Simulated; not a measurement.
**SiH₃ (doublet): one geometry, many settings**

What do other methods and options give for SiH₃ (doublet) at this geometry, and how long do they take?

Method: the settings change from run to run; program: unnamed code, Gaussian basis.

21 further runs of the same task are left out: 10 that didn't finish, 11 set aside as unsound or not needed.

### 1 The system

The geometry is a PBE0/def2-TZVP stationary point (not a proven minimum).

4 atoms, charge 0, spin multiplicity 2.

Atoms are counted from 1 here; the program's logs count them from 0.

Bond lengths: Si1–H2 1.486 Å, Si1–H3 1.486 Å, Si1–H4 1.486 Å. Angles: H2–Si1–H3 111.3°, H2–Si1–H4 111.3°, H3–Si1–H4 111.3°.

### 2 HF/def2-mTZVP

File in.yaml:

```yaml
crystal:
  periodic: [false, false, false]
  atoms:
    - {symbol: Si, position_ang: [0.000090, -0.000062, -0.043737]}
    - {symbol: H, position_ang: [1.415348, 0.014593, 0.409118]}
    - {symbol: H, position_ang: [-0.721058, 1.220018, 0.403029]}
    - {symbol: H, position_ang: [-0.696788, -1.232882, 0.406559]}
basis:
  gaussian: {orbitals: def2-mTZVP}
magnetization: {spin_polarized: false, initial_magnetization: 1}
hamiltonian: {xc: hf}
output: {forces: true, orbitals: {seedname: orbitals}}
```

Run with:

```console
> dft run in.yaml --threads 1 --pin off --events-out ev --progress --plain --max-ram 2393MiB
```

Standard output:

```text
Functional definition: HF
  name "HF"
  cite "Fock, Z. Phys. 61, 126 (1930) doi:10.1007/BF01340294"
  parent pbe
  exchange = exact_x
  correlation = 0
292 factors; integrals over basis functions are off by at most 7.1e-4 eV
mean field evaluation 1: about -7907.6236 eV, gradient 8.7e0 eV
mean field evaluation 2: about -7907.6236 eV, gradient 8.7e0 eV
mean field evaluation 4: about -7908.2094 eV, gradient 4.2e-1 eV
mean field evaluation 8: about -7908.2109 eV, gradient 4.6e-6 eV
mean field -7908.21094078 eV, -290.6213916956 hartree, gradient 6.2e-6 eV, S^2 0.750000; 0 other end points of the search recorded, 0 dependent functions left out
the calculation of the forces begins
reference -7908.21094078 eV, -290.6213916956 hartree; 9, 8 occupied and 22, 23 virtual orbitals, 292 factors
Total energy: -7908.21094078 eV, -290.6213916956 hartree
Atom 0 at     0.000090    -0.000062    -0.043737 Å, force    -0.000210     0.000135     0.095242 eV/Å
Atom 1 at     1.415348     0.014593     0.409118 Å, force    -0.242661    -0.002447    -0.032238 eV/Å
Atom 2 at    -0.721058     1.220018     0.403029 Å, force     0.123516    -0.209063    -0.031199 eV/Å
Atom 3 at    -0.696788    -1.232882     0.406559 Å, force     0.119356     0.211375    -0.031805 eV/Å
Dipole moment:     0.000138    -0.000095    -0.067274 e Å
```

It took 0.15 s on 1 thread of Intel Xeon Platinum 8488C, shared host.

### 3 NEVPT2(3,7)/6-31G

Edit in.yaml of step 2 so:

```diff
@@ -8,5 +8,5 @@
 basis:
-  gaussian: {orbitals: def2-mTZVP}
+  gaussian: {orbitals: 6-31G}
 magnetization: {spin_polarized: false, initial_magnetization: 1}
-hamiltonian: {xc: hf}
-output: {forces: true, orbitals: {seedname: orbitals}}
+correlation: {method: sc_nevpt2, electrons: valence, active_space: {window: {electrons: 3, orbitals: 7}}}
+accuracy: high
```

Launched as before.

Standard output, cut to the lines that bear on the results:

```text
Functional definition: HF
  name "HF"
  cite "Fock, Z. Phys. 61, 126 (1930) doi:10.1007/BF01340294"
  parent pbe
[...]
414 factors; integrals over basis functions are off by at most 3.6e-9 eV
[...]
mean field -7906.70263437 eV, -290.5659624574 hartree, gradient 1.9e-8 eV, S^2 0.750000; 0 other end points of the search recorded, 0 dependent functions left out
reference -7906.70263437 eV, -290.5659624574 hartree; 9, 8 occupied and 10, 11 virtual orbitals, 414 factors
state -7907.26790198 eV, -290.5867356591 hartree
state -7907.26790198 eV, -290.5867356591 hartree; corrected -7908.20240578 eV, -290.6210780405 hartree
state -7907.26790168 eV, -290.5867356480 hartree
state -7907.26790168 eV, -290.5867356480 hartree; corrected -7908.20240550 eV, -290.6210780301 hartree
state -7907.26790198 eV, -290.5867356591 hartree; corrected -7908.20240578 eV, -290.6210780405 hartree
Total energy: -7908.20240578 eV, -290.6210780405 hartree
```

Wall time 1.1 s (1 thread of Intel Xeon Platinum 8488C, shared host).

From the report: 147 determinants; active occupations 1.97, 1.00, 0.02, 0.00, 0.00, 0.00, 0.00.

### 4 CCSD/aug-cc-pVDZ

File in.yaml:

```yaml
crystal:
  periodic: [false, false, false]
  atoms:
    - {symbol: Si, position_ang: [0.000090, -0.000062, -0.043737]}
    - {symbol: H, position_ang: [1.415348, 0.014593, 0.409118]}
    - {symbol: H, position_ang: [-0.721058, 1.220018, 0.403029]}
    - {symbol: H, position_ang: [-0.696788, -1.232882, 0.406559]}
basis:
  gaussian: {orbitals: aug-cc-pVDZ}
magnetization: {spin_polarized: true, initial_magnetization: 1}
hamiltonian: {xc: {name: PBE}}
correlation: {method: ccsd, electrons: valence}
scf: {lower_state_search: off}
output: {forces: true}
```

The command is unchanged.

Standard output, cut to the lines that bear on the results:

```text
Functional definition: PBE
  name "PBE"
  cite "Perdew, Burke & Ernzerhof, Phys. Rev. Lett. 77, 3865 (1996) doi:10.1103/PhysRevLett.77.3865"
  parent pbe
[...]
529 factors; integrals over basis functions are off by at most 8.4e-4 eV
[...]
mean field -7920.26585569 eV, -291.0644016475 hartree, gradient 6.4e-6 eV, S^2 0.752578; 0 other end points of the search recorded, 0 dependent functions left out
5 core orbitals not correlated: weight in the atoms' cores, before any rotation towards them, 1.000 or more for the frozen orbitals, at most 0.000 for the correlated occupied ones
reference -7907.99578845 eV, -290.6134849937 hartree; 4, 3 occupied and 45, 46 virtual orbitals, 529 factors
second order -2.84906622 eV of doubles, -0.17712576 eV of singles
cycle   1  -3.52096808 eV  change   -5.0e-1 eV  update   4.8e-2
[...]
cycle  10  -3.68773430 eV  change   -7.0e-7 eV  update   2.3e-6
[...]
Total energy: -7911.68352275 eV, -290.7490067295 hartree
Atom 0 at     0.000090    -0.000062    -0.043737 Å, force     0.000225    -0.000166    -0.116882 eV/Å
Atom 1 at     1.415348     0.014593     0.409118 Å, force     0.137800     0.001420     0.039244 eV/Å
Atom 2 at    -0.721058     1.220018     0.403029 Å, force    -0.070194     0.118768     0.038647 eV/Å
Atom 3 at    -0.696788    -1.232882     0.406559 Å, force    -0.067831    -0.120022     0.038991 eV/Å
Dipole moment:     0.000017    -0.000012    -0.008290 e Å
Checks for a lower state left out: starts, cluster_reference, orbital_swaps, neighbouring_geometries, increment
```

Wall time 3.2 s (1 thread of Intel Xeon Platinum 8488C, shared host).

From the report: ⟨S²⟩ of the determinant 0.753 (pure doublet: 0.75); correlation -3.6877 eV; T1 0.021; largest double amplitude 0.02. The orbitals are Kohn-Sham ones, so correlation energy and T1 don't compare with those on Hartree-Fock orbitals.

### 5 CCSDT(Q)/B/6-31G

File in.yaml:

```yaml
crystal:
  periodic: [false, false, false]
  atoms:
    - {symbol: Si, position_ang: [0.000090, -0.000062, -0.043737]}
    - {symbol: H, position_ang: [1.415348, 0.014593, 0.409118]}
    - {symbol: H, position_ang: [-0.721058, 1.220018, 0.403029]}
    - {symbol: H, position_ang: [-0.696788, -1.232882, 0.406559]}
basis:
  gaussian: {orbitals: 6-31G}
magnetization: {spin_polarized: false, initial_magnetization: 1}
hamiltonian: {xc: {name: PBE0}}
correlation: {method: ccsdt_q_b, electrons: all}
scf: {lower_state_search: light}
output: {forces: true}
```

Same command.

Standard output, cut to the lines that bear on the results:

```text
Functional definition: PBE0
  name "PBE0"
  cite "Adamo & Barone, J. Chem. Phys. 110, 6158 (1999) doi:10.1063/1.478522"
  cite "Perdew, Burke & Ernzerhof, Phys. Rev. Lett. 77, 3865 (1996) doi:10.1103/PhysRevLett.77.3865"
  parent pbe
[...]
402 factors; integrals over basis functions are off by at most 3.1e-8 eV
[...]
mean field -7919.99929454 eV, -291.0546057059 hartree, gradient 1.7e-6 eV, S^2 0.750000; 0 other end points of the search recorded, 0 dependent functions left out
[...]
reference -7906.58393879 eV, -290.5616004756 hartree; 9, 8 occupied and 10, 11 virtual orbitals, 402 factors
second order -1.46878804 eV of doubles, -0.11544538 eV of singles
cycle   1  -1.92120362 eV  change   -3.4e-1 eV  update   4.9e-2
[...]
cycle  11  -2.12249542 eV  change    7.4e-8 eV  update   7.6e-7
perturbative correction -0.00063543 eV, -0.0000233516 hartree
[...]
Total energy: -7908.70706964 eV, -290.6396240951 hartree
Atom 0 at     0.000090    -0.000062    -0.043737 Å, force     0.000718    -0.000508    -0.357613 eV/Å
Atom 1 at     1.415348     0.014593     0.409118 Å, force     0.540356     0.005520     0.120308 eV/Å
Atom 2 at    -0.721058     1.220018     0.403029 Å, force    -0.275170     0.465656     0.117979 eV/Å
Atom 3 at    -0.696788    -1.232882     0.406559 Å, force    -0.265905    -0.470668     0.119326 eV/Å
Dipole moment:     0.000057    -0.000039    -0.027481 e Å
```

Run time: 35 s. Hardware: 1 thread of Intel Xeon Platinum 8488C, shared host; peak memory 0.71 GiB.

From the report: correlation -2.1231 eV; T1 0.012; largest double amplitude 0.04. The orbitals are Kohn-Sham ones, so correlation energy and T1 don't compare with those on Hartree-Fock orbitals.

### 6 All runs side by side

| level | correlated | functions | energy (eV) | time |
| --- | --- | --- | --- | --- |
| HF/def2-mTZVP |  | 31 | -7908.2109 | 0.15 s |
| NEVPT2(3,7)/6-31G | valence | 19 | -7908.2024 | 1.1 s |
| CCSD/aug-cc-pVDZ (on PBE orbitals) | valence | 54 | -7911.6835 | 3.2 s |
| CCSDT(Q)/B/6-31G (on PBE0 orbitals) | all | 19 | -7908.7071 | 35 s |

### 7 Results

| quantity | value |
| --- | --- |
| runs | 4 |
| quickest | HF/def2-mTZVP, 0.15 s |
| slowest | CCSDT(Q)/B/6-31G (on PBE0 orbitals), 35 s |

**Reading.** Total energies in different bases, with other cores or another treatment of relativity can't be set against each other. CCSDT(Q)/B/6-31G (on PBE0 orbitals) took 230 times as long as HF/def2-mTZVP; the jobs differ in more than the method.
